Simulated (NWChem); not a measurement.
# C2H4 (ethylene): MP2/def2-TZVP

Aim: the vertical singlet–triplet gap of C2H4 (ethylene) at MP2/def2-TZVP, from 2 runs. 

The results are computed with NWChem 7.3.0.

2 further runs of the same task are left out: 2 set aside as unsound or not needed.

**Experimental background.**

Ethylene is a planar molecule of D₂h symmetry, its two CH₂ groups joined by a σ and a π bond, and the spin–spin couplings map this framework. They were measured by ¹³C NMR on gaseous, doubly enriched ¹³C₂H₄ at room temperature and extrapolated to zero density. The one-bond couplings are ¹J(C,C) = 67.92 ± 0.02 Hz and ¹J(C,H) = 156.03 ± 0.02 Hz, and ²J(C,H) is −2.55 Hz [1]. Between protons the coupling is 2.53 Hz within a CH₂ group, 11.81 Hz cis and 19.18 Hz trans across the double bond, each ± 0.02 Hz [1]. The absolute shieldings of the isolated molecule, referenced to external liquid TMS, are 64.367 ± 0.003 ppm for ¹³C and 25.462 ± 0.002 ppm for ¹H [1].

The molecular symmetry divides the vibrations into infrared-active and infrared-inactive sets. Gas-phase fundamentals quoted from earlier work include the active modes ν₇ (CH₂ wag) at 949.3, ν₁₂ (CH₂ scissoring) at 1443.5, ν₁₁ (CH stretch) at 2988.7 and ν₉ (CH stretch) at 3105.5 cm⁻¹, and the inactive ν₈ at 943 and ν₃ (scissoring) at 1342 cm⁻¹ [4]. Anharmonicity is decisive for the CH stretches, whose harmonic wavenumbers lie higher by roughly 150 cm⁻¹.

Condensed surroundings move these bands unevenly. For ethylene held in a type I clathrate hydrate at 6 K, tentative assignments put ν₇ at 949.54, a component of ν₁₂ at 1434.79, ν₁₁ at 2974.33 and ν₉ at 3090.16 cm⁻¹ [4]. The wag is thus almost unmoved, while the CH stretches fall by 14–15 cm⁻¹. Bands tentatively given to ν₈ (937.25), ν₄ (1023.79), ν₆ (1222.66) and ν₃ (1338.13 cm⁻¹) also appear there [4], presumably because the water cage lowers the symmetry. Ethylene formed by adding hydrogen atoms to C₂H₂ ice at 10 K shows ν₇ at 956 and ν₁₂ at 1437 cm⁻¹ in reflection–absorption spectra [3]; the wag is here about 7 cm⁻¹ above its gas value.

Ethylene gas flowing in argon over activated carbon gave bands at 950, 1420, 2970 and 3129 cm⁻¹ [5]. The first agrees with ν₇. The others lie 19–24 cm⁻¹ from the nearest infrared-active gas-phase fundamentals listed here, possibly because they mark maxima of rotational envelopes, and are doubtful as band origins.

The π electrons give rise to the first strong absorption in the vacuum ultraviolet. At 1 mbar, ethylene gas shows a doublet with peaks at 172.8 and 174.1 nm [6], or 7.1–7.2 eV. The peaks stand on a continuum, and added argon shifts them to the red [6]. They fall where the π→3s Rydberg transition is known to begin, overlapping the broad π→π* band, so neither is a vertical π→π* energy.

Although it has no dipole moment, the neutral molecule binds a positron: resonant annihilation in low-pressure gas gives a binding energy of 20 ± 10 meV, the wide error bar reflecting additional uncertainties in the measurement [2].

Sources

[1] "Gas-Phase Studies of NMR Shielding and Indirect Spin–Spin Coupling in 13C-Enriched Ethane and Ethylene" (2024, doi:10.3390/molecules29184460)
[2] "Effect of chlorination on positron binding to hydrocarbons: experiment and theory" (2021, arXiv:2104.05338)
[3] "Formation of complex molecules in translucent clouds: Acetaldehyde, vinyl alcohol, ketene, and ethanol via nonenergetic processing of C2H2 ice" (2020, arXiv:2002.06971)
[4] "Infrared spectroscopy of clathrate hydrates for planetary science: the ethylene case" (2021, arXiv:2104.07107)
[5] "Ethylene Elimination Using Activated Carbons Obtained from Baru (Dipteryx alata vog.) Waste and Impregnated with Copper Oxide" (2024, doi:10.3390/molecules29122717)
[6] "Absorption spectroscopy of xenon and ethylene-noble gas mixtures at high pressure: Towards Bose-Einstein condensation of vacuum ultraviolet photons" (2016, arXiv:1608.00502)

The runs below aren't set against these values.

## Step 1: The structure to begin with

C2H4: 6 atoms, total charge 0, spin state singlet. As SMILES, `C=C`. Geometry: relaxed at PBE0-D4/def2-TZVP.

Bond lengths: C1–C2 1.323 Å, C1–H3 1.085 Å, C1–H4 1.085 Å, C2–H5 1.085 Å, C2–H6 1.085 Å. Angles: C1–C2–H5 121.7°, C1–C2–H6 121.7°, C2–C1–H3 121.7°, C2–C1–H4 121.7°, H5–C2–H6 116.7°, H3–C1–H4 116.7°.

## Step 2: Energy and gradient at MP2/def2-TZVP

Input file m1.xyz:

```xyz
6

C     -0.087440    -0.639940    -0.142820
C      0.087490     0.639940     0.142810
H      0.031980    -1.412740     0.608940
H     -0.357440    -0.969100    -1.140500
H     -0.032090     1.412740    -0.608910
H      0.357510     0.969090     1.140480
```

Input file run.py:

```python
from ase.io import read
from ase.calculators.nwchem import NWChem

mol = read('m1.xyz')

calc = NWChem(
    label='m1',
    theory='mp2',
    memory='2200 mb',
    basis='def2-TZVP',
    basispar='spherical bse',
    scf={'nopen': '0', 'rhf': None, 'thresh': '1e-08', 'maxiter': '80'},
    mp2={'freeze': 'core 2', 'tight': None},
)
mol.calc = calc

forces = mol.get_forces()
print(f"energy = {mol.get_potential_energy():.6f} eV")
print("forces (eV/A):")
for s, f in zip(mol.symbols, forces):
    print(f"{s:2s} {f[0]:10.5f} {f[1]:10.5f} {f[2]:10.5f}")
```

The run is started by

```bash
export ASE_NWCHEM_COMMAND="nwchem PREFIX.nwi > PREFIX.nwo"
python run.py
```

Log:

```text
energy = -2133.064752 eV
forces (eV/A):
C    -0.08253   -0.60560   -0.13498
C     0.08207    0.60524    0.13509
H    -0.00139    0.05898   -0.02648
H     0.01486    0.04001    0.04839
H     0.00195   -0.05872    0.02612
H    -0.01496   -0.03985   -0.04813
```

The calculator wrote m1.nwi:

```
title "m1"

permanent_dir m1

scratch_dir m1

start m1

geometry units angstrom nocenter noautosym noautoz
  C  -8.7440000000000004e-02 -6.3993999999999995e-01 -1.4282000000000000e-01
  C  8.7489999999999998e-02 6.3993999999999995e-01 1.4280999999999999e-01
  H  3.1980000000000001e-02 -1.4127400000000001e+00 6.0894000000000004e-01
  H  -3.5743999999999998e-01 -9.6909999999999996e-01 -1.1405000000000001e+00
  H  -3.2090000000000000e-02 1.4127400000000001e+00 -6.0890999999999995e-01
  H  3.5750999999999999e-01 9.6909000000000001e-01 1.1404799999999999e+00
end

memory 2200 mb

basis spherical bse noprint
   * library def2-TZVP
end

scf
  nopen 0
  rhf
  thresh 1e-08
  maxiter 80
end
mp2
  freeze core 2
  tight
end

task mp2 gradient
```

m1.nwo:

```text
Northwest Computational Chemistry Package (NWChem) 7.3.0
             --------------------------------------------------------

           Job information
           ---------------

    nwchem branch   = 7.3.0
    use scalapack   = T
    input           = m1.nwi
    prefix          = m1.
    data base       = m1/m1.db
    status          = startup
    nproc           =        1

           Memory information
           ------------------

    heap     =     72089598 doubles =      550.0 Mbytes
    stack    =     72089595 doubles =      550.0 Mbytes
    global   =    144179200 doubles =     1100.0 Mbytes (distinct from heap & stack)
    total    =    288358393 doubles =     2200.0 Mbytes
    verify   = yes
    hardfail = no

           Directory information
           ---------------------

  0 permanent = m1
  0 scratch   = m1

                                NWChem Input Module
                                -------------------

                                        m1
                                        --

 Scaling coordinates for geometry "geometry" by  1.889725989
 (inverse scale =  0.529177249)

                             Geometry "geometry" -> ""
                             -------------------------

 Output coordinates in angstroms (scale by  1.889725989 to convert to a.u.)

[... 17 lines left out ...]
            Nuclear Dipole moment (a.u.)
[... 80 lines left out ...]
 1-e energy   =    -168.250112
[... 7 lines left out ...]
         Quadratically convergent ROHF
[... 3 lines left out ...]
 Final Fock-matrix accuracy:          1.000E-10
[... 13 lines left out ...]
         Total SCF energy =    -78.065148349958
[... 1 line left out ...]
      Two-electron energy =     58.751325507179
[... 4 lines left out ...]
             Final eigenvalues
[... 286 lines left out ...]
 CPHF converged to   5.8D-07 in    8 iters
[... 11 lines left out ...]
 MP2 RHF      natural orbital occupation numbers
[... 72 lines left out ...]
   71    0.0001
   72    0.0001
   73    0.0001
   74    0.0000
   75    0.0000
   76    0.0000
   77    0.0000
   78    0.0000
   79    0.0000
   80    0.0000
   81    0.0000
   82    0.0000
   83    0.0000
   84    0.0000
   85    0.0000
   86    0.0000

  MP2 natural orbitals output to m1/m1.mp2nos

                         mp2 ENERGY GRADIENTS

    atom               coordinates                        gradient
                 x          y          z           x          y          z
   1 C      -0.165238  -1.209311  -0.269891    0.001605   0.011777   0.002625
   2 C       0.165332   1.209311   0.269872   -0.001596  -0.011770  -0.002627
   3 H       0.060433  -2.669691   1.150730    0.000027  -0.001147   0.000515
   4 H      -0.675464  -1.831333  -2.155232   -0.000289  -0.000778  -0.000941
   5 H      -0.060641   2.669691  -1.150673   -0.000038   0.001142  -0.000508
   6 H       0.675596   1.831315   2.155195    0.000291   0.000775   0.000936

                 ----------------------------------------
                 |  Time  |  1-e(secs)   |  2-e(secs)   |
                 ----------------------------------------
                 |  CPU   |       0.00   |       1.36   |
                 ----------------------------------------
                 |  WALL  |       0.00   |       1.36   |
                 ----------------------------------------
 -----------------------
 Task  times  cpu:       17.5s     wall:       17.5s
 Total times  cpu:       17.5s     wall:       17.5s
```

It took 19 s on 1 thread of Intel Xeon 6975P-C (Granite Rapids), shared host; peak memory 0.2 GiB.

## Step 3: The triplet: the energy at UMP2/def2-TZVP

Input file c2h4.nw:

```
start c2h4
title "C2H4 mp2"
memory total 2200 mb

geometry noautosym nocenter noautoz
C    -0.087440   -0.639940   -0.142820
C     0.087490    0.639940    0.142810
H     0.031980   -1.412740    0.608940
H    -0.357440   -0.969100   -1.140500
H    -0.032090    1.412740   -0.608910
H     0.357510    0.969090    1.140480
end

basis spherical bse
* library def2-TZVP
end

scf
triplet
uhf
thresh 1e-08
maxiter 80
noprint "final vectors analysis"
end

mp2
freeze core 2
tight
end

task mp2
```

The run is started by

```bash
nwchem c2h4.nw > c2h4.out
```

Log:

```text
[...]
  functions       =    86
[...]
  wavefunction    = UHF
[...]
         Total SCF energy =    -77.938001116634
      One electron energy =   -170.103635445151
      Two electron energy =     58.679214464003
 Nuclear repulsion energy =     33.486419864514
                       Sz =      1.0000
                 Sz(Sz+1) =      2.0000
                      S^2 =      2.0203
[...]
          Total MP2 energy           -78.214904422371
[...]
```

Wall time 12 s (1 thread of Intel Xeon 6975P-C (Granite Rapids), shared host); peak memory 0.18 GiB.

## Step 4: Results

Level: MP2/def2-TZVP, 2 core orbitals frozen.

```
                                                        quantity         value
                                           singlet: total energy  -78.38868 Eh
singlet: dipole moment (of the density that the program reports)        0.00 D
                    singlet: HOMO energy (Hartree–Fock orbitals)     -10.33 eV
                    singlet: LUMO energy (Hartree–Fock orbitals)       3.93 eV
                  singlet: HOMO–LUMO gap (Hartree–Fock orbitals)      14.25 eV
            singlet: correlation energy (2 core orbitals frozen)    -323.5 mEh
                               singlet: largest force on an atom    0.626 eV/Å
                                           triplet: total energy  -78.21490 Eh
            triplet: correlation energy (2 core orbitals frozen)    -276.9 mEh
                      triplet: ⟨S²⟩ of the reference determinant         2.020
                vertical energy of the triplet above the singlet      4.729 eV
```

At this shape the triplet lies 4.73 eV (109 kcal/mol) above the singlet. The largest force (singlet) is 0.63 eV/Å: the shape isn't a stationary point for this species at this level. Mulliken charges (triplet) run from -0.26 on C1 to +0.13 on H3.
